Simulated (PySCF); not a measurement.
For rock-salt LiF, PBE0 (GTH pseudopotentials, Gaussian basis; PySCF) gives:

```
Quantity               Value
------------------  --------
lattice constant a   4.009 Å
bulk modulus B0     73.9 GPa
```

**Question.** What does MP2 (GTH pseudopotentials with an all-electron correction, Li 1s left uncorrelated, Gaussian basis; PySCF) give for the same quantities?

**Answer.** 
- lattice constant a: 4.033 Å (grows by 0.6 %)
- bulk modulus: 67.7 GPa (drops by 8.4 %)

For comparison: lattice constant a 3.972 Å (measured, static lattice: zero-point anharmonic expansion removed, our sources range from 3.964 to 3.974; as tabulated in Mejia-Rodriguez and Trickey (2018), arXiv:1807.09216); bulk modulus 76.3 GPa (measured, 0 K value with the zero-point phonon effect removed; as tabulated in Mejia-Rodriguez and Trickey (2018), arXiv:1807.09216).

Changes are worked out from the printed values. Each computed lattice constant is uncertain by about 0.02 Å and each bulk modulus by 2 to 3 GPa, so the change in lattice constant is not clearly resolved, while the drop in bulk modulus is larger than this uncertainty. Errors from the pseudopotentials and from leaving Li 1s uncorrelated in MP2 are not included, so the drop can't be put down to the valence treatment alone.

Unless a cell is named, each level is at its own relaxed cell (PBE0 8.05, MP2 8.20 Å³/atom).
